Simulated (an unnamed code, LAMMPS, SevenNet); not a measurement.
Ladder of methods for the TO(Γ) frequency of rock-salt BaO

Reference value: 146 cm⁻¹ (measured, temperature not stated, no zero-point or thermal correction; as tabulated in Roshan et al. (2021), arXiv:2110.13857).

| level (code) | value (cm⁻¹) | cell (Å³/atom) |
|---|---|---|
| ionic model bush1994 (shell model, LAMMPS) | 259 | 20.74 |
| ionic model lewis1985b (shell model, LAMMPS) | 126 | 20.94 |
| ionic model pedone2006 (rigid ions, LAMMPS) | 272 | 20.81 |
| SevenNet-0 (SevenNet) | 130 | 22.03 |
| LDA (unnamed code) | (withheld) | 20.06 |
| PBE (unnamed code) | (withheld) | 21.65 |

Question: Fill in the missing entries.

Answer: 
- LDA (unnamed code), value (cm⁻¹): 86
- PBE (unnamed code), value (cm⁻¹): 71

Differences against the reference: ionic model bush1994 +77 %, ionic model lewis1985b -13.7 %, ionic model pedone2006 +86 %, SevenNet-0 -11.0 %, LDA -41 %, PBE -51 %.

Leaving aside ionic model bush1994, ionic model lewis1985b, ionic model pedone2006, which can be fitted to such values or carry a doubt: Closest of these to the reference: SevenNet-0 (-11.0 %). Farthest off: PBE (-51 %). Every level misses the reference by more than 5 %. Even the nearest is off by 11.0 %. LDA and PBE were run in the same rock-salt phase as the other levels, and both make this mode much too soft.

The measured value isn't corrected to a static lattice, so vibrations enter the comparison.  Each level is taken at its own relaxed cell. The unnamed code's density-functional and Hartree–Fock values are scalar-relativistic unless marked +SOC, with PAW data made under PBE.

Empirical potentials (ionic model bush1994, ionic model lewis1985b, ionic model pedone2006) are fitted to chosen data, which need not cover the solid at hand: agreement can be built in, and what lay outside the fit can be far off. Machine-learned potentials (SevenNet-0) are trained on DFT data, which may include these solids.

Differences are worked out from the printed values.
